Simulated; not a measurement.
YRh2: computed property card

YRh₂ (cubic Laves (MgCu2 type), space group No. 227), a = b = c = 7.4983 Å, α = β = γ = 90.00°; the cell used has 6 atoms.

Space group Fd-3m (No. 227), cubic Laves (MgCu2 type); conventional cell a = b = c = 7.498 Å, α = β = γ = 90.00°.

Method: DFT-r²SCAN with PAW potentials. The cell and atoms are relaxed at this level. Other levels are named where they apply.

**Cell and energy**

* **Volume per atom**: 17.57 Å³
* **Density**: 9.29 g/cm³
* **Formation energy from the elements (no fitted shifts)**: -0.79 eV/atom

**Electronic structure**

Electronic character: metallic (no gap)
Density of states at the Fermi level: 0.48 states/eV per atom (mean over ±0.08 eV)
Gap with spin–orbit coupling: none (metallic)

**Mechanics**

Bulk modulus (Birch–Murnaghan fit): 166 GPa
Pressure derivative B′: 4.6

**Charges**

- Bader charges: Rh -0.83, Y +1.66 e

Measured values beside these (the calculation is for a static lattice, so differences also hold thermal and zero-point effects unless the basis says static lattice):

| quantity | measured | r²SCAN | basis and source |
|---|---|---|---|
| ΔH_f (eV/atom) | -0.68 | -0.79 | room temperature; 298 K; as given in Amanda Wang, Ryan Kingsbury, Matthew McDermott et al., Scientific Reports (2021), doi:10.1038/s41598-021-94550-5 |

The workflow started from an entry of the Crystallography Open Database (COD). Its standing as an ambient phase is unchecked. The r²SCAN relaxation kept the symmetry of its start; its stability against distortions is not shown here. No spin polarisation was allowed. The references are the lowest solids computed at this level, not always the standard phases. Scalar-relativistic: spin–orbit coupling is off unless named, which matters more the heavier the elements.

Potentials: the later of the program's two PAW sets.
